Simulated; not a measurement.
BaO (rock salt, Fm-3m), plane-wave PAW PBEsol, all energies at zero smearing, with the estimated change up to a 700 eV cutoff added, with one set of potentials and settings (totals compare only within such a set). Cell of 2 atoms (1 Ba, 1 O): -6426.245 eV.

```tsv
element	reference phase	E (eV/atom)
Ba	Im-3m, 1 atoms in the cell	-5862.7577
O	C2/m, 4 atoms in the cell, spin-polarised	-558.3609
```

Formation energy per atom, worked out: (-6426.245 − 1×(-5862.7577) − 1×(-558.3609))/2 = -2.563 eV/atom (-247 kJ per mol of atoms), at 0 K, without zero-point energy or fitted corrections.

Measured, for comparison: ΔH_f (eV/atom) -2.84 [room temperature; 298 K; as given in arXiv:1811.08952] against -2.56. The calculation is for a static lattice.

The cell was relaxed with PBEsol under the symmetry of its start. The references are the lowest solids computed at this level, not always the standard phases (solids in place of the gases). Spin–orbit coupling is left out wherever it is not named.

Potentials: the earlier of the program's two PAW sets. The files were generated under PBE; for other functionals the program regenerates the frozen cores, and for LDA and PBEsol the local potential too.
